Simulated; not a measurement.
# AlH4+ (singlet): correlated methods under varied settings at distance H2–H3 = 2.596 Å, part 2 of 2

Gaussian basis; the settings change from run to run. The steps go on from the part before.

## (7) HF/STO-3G

File in.yaml:

```yaml
crystal:
  periodic: [false, false, false]
  atoms:
    - {symbol: Al, position_ang: [0.000000, -0.059359, -0.118619]}
    - {symbol: H, position_ang: [0.000001, -0.444152, 1.922431]}
    - {symbol: H, position_ang: [-0.000001, 2.151848, 1.922431]}
    - {symbol: H, position_ang: [-0.000001, 1.477576, -0.334770]}
    - {symbol: H, position_ang: [0.000001, -1.596294, -0.334771]}
basis:
  gaussian: {orbitals: STO-3G}
total_charge: 1
magnetization: {spin_polarized: true, initial_magnetization: 0}
hamiltonian: {xc: hf}
accuracy: high
output: {orbitals: {seedname: orbitals}}
```

Run with:

```bash
> dft run in.yaml --threads 1 --pin off --events-out ev --progress --plain --max-ram 2393MiB
```

Log:

```text
Functional definition: HF
  name "HF"
  cite "Fock, Z. Phys. 61, 126 (1930) doi:10.1007/BF01340294"
  parent pbe
  exchange = exact_x
  correlation = 0
199 factors; integrals over basis functions are off by at most 1.2e-8 eV
mean field evaluation 1: about -6548.1159 eV, gradient 1.0e1 eV
mean field evaluation 2: about -6548.1084 eV, gradient 1.0e1 eV
mean field evaluation 4: about -6550.5093 eV, gradient 1.3e0 eV
mean field evaluation 8: about -6550.5345 eV, gradient 1.4e-4 eV
mean field evaluation 16: about -6554.4994 eV, gradient 5.2e0 eV
mean field evaluation 32: about -6555.4331 eV, gradient 3.8e-2 eV
mean field -6555.43310750 eV, -240.9077232686 hartree, gradient 2.4e-8 eV, S^2 0.994830; 2 other end points of the search recorded, 0 dependent functions left out
reference -6555.43310750 eV, -240.9077232686 hartree; 8, 8 occupied and 5, 5 virtual orbitals, 199 factors
Total energy: -6555.43310750 eV, -240.9077232686 hartree
```

Run time: 0.12 s. Hardware: 1 thread of Arm Neoverse V1, shared host.

From the report: ⟨S²⟩ of the determinant 0.995 (pure singlet: 0.00). The determinant is far from a pure spin state, so its energy mixes those of several spin states (harmless only where they are near-degenerate, as at dissociation).

## (8) CISD/cc-pVTZ

Edit in.yaml of step 7 so:

```diff
@@ -9,7 +9,4 @@
 basis:
-  gaussian: {orbitals: STO-3G}
+  gaussian: {orbitals: cc-pVTZ}
 total_charge: 1
-magnetization: {spin_polarized: true, initial_magnetization: 0}
-hamiltonian: {xc: hf}
-accuracy: high
-output: {orbitals: {seedname: orbitals}}
+correlation: {active_space: {ras: {orbitals: [3, 0, 82], electrons: 6, max_holes: 2, max_particles: 2}, fixed_orbitals: true}}
```

Launched as before.

Log:

```text
Functional definition: HF
  name "HF"
  cite "Fock, Z. Phys. 61, 126 (1930) doi:10.1007/BF01340294"
  parent pbe
  exchange = exact_x
  correlation = 0
507 factors; integrals over basis functions are off by at most 2.0e-3 eV
mean field evaluation 1: about -6629.8801 eV, gradient 1.1e1 eV
mean field evaluation 2: about -6629.8825 eV, gradient 1.1e1 eV
mean field evaluation 4: about -6631.0318 eV, gradient 1.3e0 eV
mean field evaluation 8: about -6631.0533 eV, gradient 1.0e-3 eV
mean field evaluation 16: about -6628.9213 eV, gradient 1.3e0 eV
mean field -6631.05332714 eV, -243.6867150829 hartree, gradient 2.3e-6 eV, S^2 0.000000; 1 other end points of the search recorded, 0 dependent functions left out
reference -6631.05332714 eV, -243.6867150829 hartree; 8, 8 occupied and 82, 82 virtual orbitals, 507 factors
state -6635.49137482 eV, -243.8498103270 hartree
Total energy: -6635.49137482 eV, -243.8498103270 hartree
```

Run time: 3.8 s. Hardware: 1 thread of Arm Neoverse V1, shared host; peak memory 0.35 GiB.

From the report: 45,835 determinants.

## (9) BCCD on RHF/6-31G

Edit in.yaml of step 8 so:

```diff
@@ -9,4 +9,6 @@
 basis:
-  gaussian: {orbitals: cc-pVTZ}
+  gaussian: {orbitals: 6-31G}
 total_charge: 1
-correlation: {active_space: {ras: {orbitals: [3, 0, 82], electrons: 6, max_holes: 2, max_particles: 2}, fixed_orbitals: true}}
+magnetization: {spin_polarized: false}
+correlation: {method: bccd, electrons: all}
+output: {forces: true}
```

Launched as before.

Log:

```text
Functional definition: HF
  name "HF"
  cite "Fock, Z. Phys. 61, 126 (1930) doi:10.1007/BF01340294"
  parent pbe
  exchange = exact_x
  correlation = 0
268 factors; integrals over basis functions are off by at most 1.5e-4 eV
mean field evaluation 1: about -6628.3882 eV, gradient 9.1e0 eV
mean field evaluation 2: about -6628.3902 eV, gradient 9.1e0 eV
mean field evaluation 4: about -6629.5785 eV, gradient 1.1e0 eV
mean field evaluation 8: about -6629.5964 eV, gradient 6.6e-4 eV
mean field evaluation 16: about -6629.5945 eV, gradient 3.4e-1 eV
mean field -6629.59637007 eV, -243.6331728982 hartree, gradient 5.0e-6 eV, S^2 0.000000; 0 other end points of the search recorded, 0 dependent functions left out; unrestricted orbitals would lower it
unrestricted determinant -6632.46572137 eV, -243.7386196136 hartree, S^2 0.9811
reference -6629.59637007 eV, -243.6331728982 hartree; 8, 8 occupied and 13, 13 virtual orbitals, 268 factors
second order -2.30971449 eV of doubles, -0.00000000 eV of singles
cycle   1  -2.65829754 eV  change   -8.1e-1 eV  update   1.5e-1
cycle   2  -3.19054983 eV  change   -5.3e-1 eV  update   1.1e-1
cycle   3  -3.51113976 eV  change   -3.2e-1 eV  update   8.7e-2
cycle   4  -3.74826017 eV  change   -2.4e-1 eV  update   6.5e-2
cycle   5  -4.25850191 eV  change   -5.1e-1 eV  update   4.9e-2
cycle   6  -4.25582533 eV  change    2.7e-3 eV  update   2.0e-2
cycle   7  -4.17822667 eV  change    7.8e-2 eV  update   9.6e-3
cycle   8  -4.21415707 eV  change   -3.6e-2 eV  update   9.1e-3
cycle   9  -4.23030840 eV  change   -1.6e-2 eV  update   4.5e-3
cycle  10  -4.22987148 eV  change    4.4e-4 eV  update   1.4e-3
cycle  11  -4.23085024 eV  change   -9.8e-4 eV  update   5.4e-4
cycle  12  -4.23115118 eV  change   -3.0e-4 eV  update   2.7e-4
cycle  13  -4.23065783 eV  change    4.9e-4 eV  update   1.1e-4
cycle  14  -4.23087890 eV  change   -2.2e-4 eV  update   4.8e-5
cycle  15  -4.23087808 eV  change    8.2e-7 eV  update   9.9e-6
cycle  16  -4.23088055 eV  change   -2.5e-6 eV  update   3.7e-6
cycle  17  -4.23088201 eV  change   -1.5e-6 eV  update   1.8e-6
cycle  18  -4.23088153 eV  change    4.8e-7 eV  update   1.1e-6
WARN: these amplitudes may be one of several solutions (largest doubles amplitude 0.65, level shift 3.14 eV)
the calculation of the forces begins
Total energy: -6633.82725160 eV, -243.7886549267 hartree
Atom 0 at     0.000000    -0.059359    -0.118619 Å, force    -0.000000     0.330286    -0.499908 eV/Å
Atom 1 at     0.000001    -0.444152     1.922431 Å, force    -0.000000     0.271119     0.432388 eV/Å
Atom 2 at    -0.000001     2.151848     1.922431 Å, force     0.000000    -0.348147     0.227821 eV/Å
Atom 3 at    -0.000001     1.477576    -0.334770 Å, force    -0.000000     0.352485    -0.223245 eV/Å
Atom 4 at     0.000001    -1.596294    -0.334771 Å, force     0.000000    -0.605742     0.062945 eV/Å
Dipole moment:     0.000000    -0.082382     0.066881 e Å
```

Run time: 0.69 s. Hardware: 1 thread of Arm Neoverse V1, shared host.

From the report: correlation -4.2309 eV; largest double amplitude 0.65. The report flags that the cluster equations may have other roots.

## (10) BCCD on RHF/6-31G*

Edit in.yaml of step 9 so:

```diff
@@ -9,6 +9,6 @@
 basis:
-  gaussian: {orbitals: 6-31G}
+  gaussian: {orbitals: "6-31G*"}
 total_charge: 1
 magnetization: {spin_polarized: false}
-correlation: {method: bccd, electrons: all}
-output: {forces: true}
+hamiltonian: {pseudopotentials: {relativity: none}}
+correlation: {method: bccd, electrons: valence}
```

Launched as before.

Log:

```text
Functional definition: HF
  name "HF"
  cite "Fock, Z. Phys. 61, 126 (1930) doi:10.1007/BF01340294"
  parent pbe
  exchange = exact_x
  correlation = 0
295 factors; integrals over basis functions are off by at most 5.7e-4 eV
mean field evaluation 1: about -6628.8879 eV, gradient 9.8e0 eV
mean field evaluation 2: about -6628.8914 eV, gradient 9.8e0 eV
mean field evaluation 4: about -6630.1513 eV, gradient 1.2e0 eV
mean field evaluation 8: about -6630.1707 eV, gradient 6.7e-4 eV
mean field evaluation 16: about -6630.1663 eV, gradient 1.0e-1 eV
mean field -6630.17069320 eV, -243.6542788841 hartree, gradient 1.0e-6 eV, S^2 0.000000; 0 other end points of the search recorded, 0 dependent functions left out; unrestricted orbitals would lower it
unrestricted determinant -6633.01348471 eV, -243.7587495451 hartree, S^2 0.9803
5 core orbitals not correlated: weight in the atoms' cores, before any rotation towards them, 1.000 or more for the frozen orbitals, at most 0.000 for the correlated occupied ones
reference -6630.17069320 eV, -243.6542788841 hartree; 3, 3 occupied and 19, 19 virtual orbitals, 295 factors
second order -2.49183224 eV of doubles, -0.00000000 eV of singles
cycle   1  -2.85750262 eV  change   -8.4e-1 eV  update   1.5e-1
cycle   2  -3.37625760 eV  change   -5.2e-1 eV  update   1.1e-1
cycle   3  -3.67927819 eV  change   -3.0e-1 eV  update   8.5e-2
cycle   4  -3.90304357 eV  change   -2.2e-1 eV  update   6.3e-2
cycle   5  -4.38815736 eV  change   -4.9e-1 eV  update   4.8e-2
cycle   6  -4.39350263 eV  change   -5.3e-3 eV  update   2.1e-2
cycle   7  -4.32319467 eV  change    7.0e-2 eV  update   9.6e-3
cycle   8  -4.35966405 eV  change   -3.6e-2 eV  update   8.9e-3
cycle   9  -4.37110234 eV  change   -1.1e-2 eV  update   4.1e-3
cycle  10  -4.37069822 eV  change    4.0e-4 eV  update   1.4e-3
cycle  11  -4.37152774 eV  change   -8.3e-4 eV  update   5.0e-4
cycle  12  -4.37176539 eV  change   -2.4e-4 eV  update   2.6e-4
cycle  13  -4.37121737 eV  change    5.5e-4 eV  update   1.3e-4
cycle  14  -4.37143522 eV  change   -2.2e-4 eV  update   4.9e-5
cycle  15  -4.37142820 eV  change    7.0e-6 eV  update   1.1e-5
cycle  16  -4.37143734 eV  change   -9.1e-6 eV  update   3.6e-6
cycle  17  -4.37143819 eV  change   -8.5e-7 eV  update   1.5e-6
cycle  18  -4.37143327 eV  change    4.9e-6 eV  update   1.2e-6
cycle  19  -4.37142894 eV  change    4.3e-6 eV  update   8.1e-7
WARN: these amplitudes may be one of several solutions (largest doubles amplitude 0.65, level shift 3.13 eV)
Total energy: -6634.54212214 eV, -243.8149259345 hartree
```

Run time: 0.45 s. Hardware: 1 thread of Arm Neoverse V1, shared host.

From the report: correlation -4.3714 eV; largest double amplitude 0.65. The report flags that the cluster equations may have other roots.

## (11) All runs side by side

Where basis and cores are those of an earlier FCI/cc-pVDZ run (-6635.6526 eV), and the state is the same kind, the miss against it is given. † marks a result that the program doubts.

| level | correlated | functions | energy (eV) | from FCI (meV) | time |
| --- | --- | --- | --- | --- | --- |
| NEVPT4(SD)(6,5)/6-31G* | valence | 27 | -6634.5139 |  | 0.9 s |
| CASSCF(2,5)/cc-pVDZ |  | 38 | -6633.6298 | 2022.9 | 1.8 s |
| CCSD(T)/cc-pVDZ (on PBE0 orbitals) | outside noble gas | 38 | -6635.5589 | 93.8 | 5 s |
| NEVPT2(2,5)/cc-pVDZ † | all | 38 | -6635.1529 |  | 1.9 s |
| CASSCF(2,4)/cc-pVDZ |  | 38 | -6633.6273 | 2025.4 | 1.1 s |
| HF/STO-3G |  | 13 | -6555.4331 |  | 0.12 s |
| CISD/cc-pVTZ | outside noble gas | 90 | -6635.4914 |  | 3.8 s |
| BCCD on RHF/6-31G † | all | 21 | -6633.8273 |  | 0.69 s |
| BCCD on RHF/6-31G* † | valence | 27 | -6634.5421 |  | 0.45 s |

## (12) Outcome

This closing draws on all 2 parts.

```
quantity                                    value
    runs                                        9
quickest                        HF/STO-3G, 0.12 s
 slowest  CCSD(T)/cc-pVDZ (on PBE0 orbitals), 5 s
```

Total energies in different bases, with other cores or another treatment of relativity can't be set against each other. CCSD(T)/cc-pVDZ (on PBE0 orbitals) took 42 times as long as HF/STO-3G; the jobs differ in more than the method. Hartree-Fock, CASSCF and CASCI lack dynamic correlation by design. Cores frozen from Kohn-Sham orbitals shift the total energy.
